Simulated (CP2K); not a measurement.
**C2H4F2 (1,1-difluoroethane): AM1**

What is the energy change on altering one bond length of C2H4F2 (1,1-difluoroethane) at AM1? 

The results are computed with CP2K 2026.2.

1 further run of the same task is left out (set aside as unsound or not needed).

**What was measured.**

NIST CCCBDB quotes, for the gas: dipole moment 2.27 D.

The runs below are set against these values where they give the same quantity.

**1. The system as given**

The species is C2H4F2 (8 atoms), meant as a singlet with charge 0. As SMILES, `CC(F)F`. The coordinates come from a PBE0-D4/def2-TZVP relaxation.

Bond lengths: C1–C2 1.497 Å, C2–F3 1.361 Å, C2–F4 1.361 Å, C1–H5 1.090 Å, C1–H6 1.091 Å, C1–H7 1.090 Å, C2–H8 1.095 Å. Some angles: C1–C2–F3 110.3°, C1–C2–F4 110.3°, F3–C2–F4 107.0°, C1–C2–H8 114.0°, F3–C2–H8 107.5°, F4–C2–H8 107.5°, C2–C1–H5 109.4°, C2–C1–H6 109.8°, C2–C1–H7 109.9°, H5–C1–H6 109.3°.

**2. The energy at AM1**

molecule.pdb

```
HETATM    1 C    MOL A   1       0.003   0.778   0.023  1.00  0.00           C
HETATM    2 C    MOL A   1      -0.052  -0.718  -0.008  1.00  0.00           C
HETATM    3 F    MOL A   1       0.926  -1.243   0.779  1.00  0.00           F
HETATM    4 F    MOL A   1       0.168  -1.172  -1.272  1.00  0.00           F
HETATM    5 H    MOL A   1       0.981   1.112  -0.325  1.00  0.00           H
HETATM    6 H    MOL A   1      -0.157   1.133   1.042  1.00  0.00           H
HETATM    7 H    MOL A   1      -0.771   1.191  -0.624  1.00  0.00           H
HETATM    8 H    MOL A   1      -1.006  -1.136   0.330  1.00  0.00           H
END
```

qs.inp

```
&GLOBAL
 PROJECT qs
 RUN_TYPE ENERGY
 PRINT_LEVEL MEDIUM
&END GLOBAL

&FORCE_EVAL
 METHOD Quickstep
 &DFT
  &QS
   METHOD AM1
   EPS_DEFAULT 1.0E-10
   &SE
    &COULOMB
     CUTOFF [angstrom] 50
     RC_RANGE [angstrom] 0
    &END COULOMB
    &EXCHANGE
     CUTOFF [angstrom] 50
     RC_RANGE [angstrom] 0
    &END EXCHANGE
   &END SE
  &END QS
  &POISSON
   PERIODIC NONE
   POISSON_SOLVER ANALYTIC
  &END POISSON
  &SCF
   SCF_GUESS ATOMIC
   EPS_SCF 1.0E-07
   MAX_SCF 80
   ADDED_MOS 8
   &DIAGONALIZATION
    ALGORITHM STANDARD
   &END DIAGONALIZATION
   &MIXING
    METHOD DIRECT_P_MIXING
    ALPHA 0.4
   &END MIXING
  &END SCF
  &PRINT
   &MOMENTS
    PERIODIC F
    REFERENCE COM
    MAX_MOMENT 1
   &END MOMENTS
   &MO ON
    ENERGIES T
    OCCUPATION_NUMBERS T
    NDIGITS 6
    &EACH
     QS_SCF 0
    &END EACH
    ADD_LAST NUMERIC
   &END MO
   &HIRSHFELD OFF
   &END HIRSHFELD
  &END PRINT
 &END DFT
 &SUBSYS
  &CELL
   ABC 18 18.4 18.3
   PERIODIC NONE
  &END CELL
  &TOPOLOGY
   COORD_FILE_NAME molecule.pdb
   COORD_FILE_FORMAT PDB
   CONN_FILE_FORMAT OFF
   &CENTER_COORDINATES
   &END CENTER_COORDINATES
  &END TOPOLOGY
 &END SUBSYS
&END FORCE_EVAL
```

Started as:

```
OMP_NUM_THREADS=1 cp2k.psmp -i qs.inp -o qs.out
```

The log of the run, cut to the lines that bear on the results:

```text
CP2K| version string:                                       CP2K version 2026.2
[...]
 GLOBAL| Method name                                                        CP2K
[...]
 GLOBAL| Run type                                                         ENERGY
[...]
 *** WARNING in qs_environment.F:2210 :: More added MOs requested than     ***
 *** available. The full set of unoccupied MOs will be used. Use           ***
 *** 'ADDED_MOS -1' to always use all available MOs and to get rid of this ***
[...]
                             - Atoms:                                          8
[...]
                             - Spherical basis functions:                     20
[...]
 Number of electrons:                                                         26
[...]
     1 P_Mix/Diag. 0.40E+00    0.0     0.79315393       -41.5501635173 -4.16E+01
[...]
    18 DIIS/Diag.  0.30E-07    0.0     0.00000007       -47.1222461388  7.11E-15
  *** SCF run converged in    18 steps ***
  Core-core repulsion energy [eV]:                           1822.94050707580118
  Core Hamiltonian energy [eV]:                             -2109.69524314803721
  Two-electron integral energy [eV]:                        -1991.01358358550829
  Electronic energy [eV]:                                   -3105.20203494079124
  Total energy [eV]:                                        -1282.26152786499006
  Atomic reference energy [eV]:                              1277.29516562132881
  Heat of formation [kcal/mol]:                              -114.52704314444176
[...]
 SE_DIPOLE| Moment [Debye]          1.38911921      -1.41010759      -0.56386599
 SE_DIPOLE| Derivative [a.u.]       0.00000000       0.00000000       0.00000000
 ENERGY| Total FORCE_EVAL ( QS ) energy [hartree]            -47.122246138762350
[...]
```

Run time: 0.28 s. Hardware: 1 thread of Arm Neoverse V1, shared host.

**3. The distorted shape at the same level**

molecule.pdb

```
HETATM    1 C    MOL A   1       0.480   0.987  -0.146  1.00  0.00           C
HETATM    2 C    MOL A   1       0.425  -0.509  -0.177  1.00  0.00           C
HETATM    3 F    MOL A   1       1.403  -1.034   0.610  1.00  0.00           F
HETATM    4 F    MOL A   1       0.645  -0.963  -1.441  1.00  0.00           F
HETATM    5 H    MOL A   1       1.458   1.321  -0.494  1.00  0.00           H
HETATM    6 H    MOL A   1       0.320   1.342   0.873  1.00  0.00           H
HETATM    7 H    MOL A   1      -0.294   1.400  -0.793  1.00  0.00           H
HETATM    8 H    MOL A   1      -1.006  -1.136   0.330  1.00  0.00           H
END
```

qs.inp

```
&GLOBAL
   PROJECT_NAME qs
   RUN_TYPE ENERGY
   PRINT_LEVEL MEDIUM
&END GLOBAL
&FORCE_EVAL
   METHOD QUICKSTEP
   &DFT
      ! Quickstep
      &QS
         METHOD AM1
         EPS_DEFAULT 1.0E-10
         &SE
            &COULOMB
               CUTOFF [angstrom] 50
               RC_RANGE [angstrom] 0
            &END COULOMB
            &EXCHANGE
               CUTOFF [angstrom] 50
               RC_RANGE [angstrom] 0
            &END EXCHANGE
         &END SE
      &END QS
      ! no periodic images
      &POISSON
         PERIODIC NONE
         POISSON_SOLVER ANALYTIC
      &END POISSON
      &SCF
         SCF_GUESS ATOMIC
         EPS_SCF 1.0E-07
         MAX_SCF 80
         ADDED_MOS 8
         &DIAGONALIZATION
            ALGORITHM STANDARD
         &END DIAGONALIZATION
         &MIXING
            METHOD DIRECT_P_MIXING
            ALPHA 0.4
         &END MIXING
      &END SCF
      &PRINT
         &MOMENTS
            PERIODIC F
            REFERENCE COM
            MAX_MOMENT 1
         &END MOMENTS
         &MO ON
            ENERGIES T
            OCCUPATION_NUMBERS T
            NDIGITS 6
            &EACH
               QS_SCF 0
            &END EACH
            ADD_LAST NUMERIC
         &END MO
         &HIRSHFELD OFF
         &END HIRSHFELD
      &END PRINT
   &END DFT
   ! atoms, cell and kinds
   &SUBSYS
      ! vacuum box
      &CELL
         ABC 18.5 18.5 18.3
         PERIODIC NONE
      &END CELL
      &TOPOLOGY
         COORD_FILE_NAME molecule.pdb
         COORD_FILE_FORMAT PDB
         CONN_FILE_FORMAT OFF
         &CENTER_COORDINATES
         &END CENTER_COORDINATES
      &END TOPOLOGY
   &END SUBSYS
&END FORCE_EVAL
```

Started as:

```
OMP_NUM_THREADS=1 cp2k.psmp qs.inp > qs.out
```

The log of the run, cut to the lines that bear on the results:

```text
CP2K| version string:                                       CP2K version 2026.2
[...]
 GLOBAL| Method name                                                        CP2K
[...]
 GLOBAL| Run type                                                         ENERGY
[...]
 *** WARNING in qs_environment.F:2210 :: More added MOs requested than     ***
 *** available. The full set of unoccupied MOs will be used. Use           ***
 *** 'ADDED_MOS -1' to always use all available MOs and to get rid of this ***
[...]
                             - Atoms:                                          8
[...]
                             - Spherical basis functions:                     20
[...]
 Number of electrons:                                                         26
[...]
     1 P_Mix/Diag. 0.40E+00    0.0     0.79322792       -41.6800100567 -4.17E+01
[...]
    17 DIIS/Diag.  0.42E-07    0.0     0.00000006       -47.0506391188 -1.86E-12
  *** SCF run converged in    17 steps ***
  Core-core repulsion energy [eV]:                           1792.98503314441382
  Core Hamiltonian energy [eV]:                             -2104.57586539679687
  Two-electron integral energy [eV]:                        -1937.44433901070602
  Electronic energy [eV]:                                   -3073.29803490214999
  Total energy [eV]:                                        -1280.31300175773640
  Atomic reference energy [eV]:                              1277.29516562132881
  Heat of formation [kcal/mol]:                               -69.59296008629377
[...]
 SE_DIPOLE| Moment [Debye]          1.42351081      -1.37729006      -0.57545957
 SE_DIPOLE| Derivative [a.u.]       0.00000000       0.00000000       0.00000000
 ENERGY| Total FORCE_EVAL ( QS ) energy [hartree]            -47.050639118791395
[...]
```

Run time: 0.28 s. Hardware: 1 thread of Arm Neoverse V1, shared host.

**4. Summary of results**

Level: AM1.

| quantity | value |
| --- | --- |
| first shape: total energy | -47.12225 Eh |
| first shape: dipole moment | 2.06 D |
| first shape: HOMO energy | -12.00 eV |
| first shape: LUMO energy | 2.98 eV |
| first shape: HOMO–LUMO gap | 14.98 eV |
| first shape: heat of formation | -114.5 kcal/mol |
| distorted shape: total energy | -47.05064 Eh |
| distorted shape: dipole moment | 2.06 D |
| distorted shape: HOMO energy | -10.75 eV |
| distorted shape: LUMO energy | 0.52 eV |
| distorted shape: HOMO–LUMO gap | 11.27 eV |
| distorted shape: heat of formation | -69.6 kcal/mol |
| energy change with the C2–H8 bond stretched from 1.095 to 1.643 Å | 1.949 eV |

**Reading.** With the C2–H8 bond stretched from 1.095 to 1.643 Å the energy rises by 1.95 eV (45 kcal/mol). The first shape isn't relaxed at this level, so the change isn't measured from a minimum. The measured dipole moment is 2.27 D (NIST CCCBDB); the computed value is 0.21 D (9 %) too low.
